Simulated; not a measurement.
## TiSi2, first-principles data

TiSi2:
```yaml
crystal:
  lattice:
    - [0.00000, 4.11295, 4.26495]
    - [2.38736, 0.00000, 4.26495]
    - [2.38736, 4.11295, 0.00000]
  atoms:
    - { symbol: Si, position: [0.66211, 0.33789, 0.66211] }
    - { symbol: Si, position: [0.33789, 0.66211, 0.33789] }
    - { symbol: Si, position: [0.58789, 0.91211, 0.58789] }
    - { symbol: Si, position: [0.91211, 0.58789, 0.91211] }
    - { symbol: Ti, position: [0.00000, 0.00000, 0.00000] }
    - { symbol: Ti, position: [0.25000, 0.25000, 0.25000] }
```

Space group Fddd (No. 70); conventional cell a = 4.775 Å, b = 8.226 Å, c = 8.530 Å, α = 90.00°, β = 90.00°, γ = 90.00°.

Method: DFT-r²SCAN with PAW potentials. Geometry: relaxed at this level of theory. Other levels are named where they apply.

Cell and energy:

```
Item                                                           Value
-----------------------------------------------------  -------------
Volume per atom                                             13.96 Å³
Density                                                   4.13 g/cm³
Formation energy from the elements (no fitted shifts)  -0.52 eV/atom
```

Electronic structure:

```
Item                                                                         Value
------------------------------------  --------------------------------------------
Electronic character                                             metallic (no gap)
Density of states at the Fermi level  0.36 states/eV per atom (mean over ±0.08 eV)
```

Mechanics:

```
Quantity                              Value
----------------------------------  -------
Bulk modulus (Birch–Murnaghan fit)  147 GPa
Pressure derivative B′                  4.4
```

Phonons:

```
Item                                            Value
-----------------------------  ----------------------
Highest zone-centre frequency                438 cm⁻¹
Zone-centre stability          no imaginary mode at Γ
```

Charges:

```
Item                         Result
-------------  --------------------
Bader charges  Si -0.63, Ti +1.25 e
```

Measured values beside these (the calculation is for a static lattice, so differences also hold thermal and zero-point effects unless the basis says static lattice):

```tsv
quantity	measured	r²SCAN	basis and source
ΔH_f (eV/atom)	-0.59	-0.52	room temperature; 298 K; as given in Amanda Wang, Ryan Kingsbury, Matthew McDermott et al., Scientific Reports (2021), doi:10.1038/s41598-021-94550-5
```

The r²SCAN relaxation kept the symmetry of its start. No spin polarisation was allowed. As this level gives no gap, phonon frequencies hold no LO–TO term and depend on the k-mesh and smearing (Fermi–Dirac, 0.1 eV here). The references are the lowest solids computed at this level, not always the standard phases.

Potentials: the later of the program's two PAW sets.
